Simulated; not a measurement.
**Question.** MgTe (zinc blende, F-43m) is relaxed with r²SCAN in a plane-wave PAW code. What lattice parameters of the conventional cell result?

**Answer.** a = 6.467 Å.

**Question.** Is it a metal or does it have a gap at this level?

**Answer.** A gap of 3.11 eV, direct.

Measured, for comparison: gap (eV) 3.67 [0 K or low temperature; 2 K; as given in arXiv:1206.3780] against 3.11 (no spin–orbit coupling). The calculation is for a static lattice.

The cell was relaxed with r²SCAN under the symmetry of its start. Spin–orbit coupling is left out wherever it is not named.

Potentials: the earlier of the program's two PAW sets. The files were generated under PBE; for other functionals the program regenerates the frozen cores, and for LDA and PBEsol the local potential too.
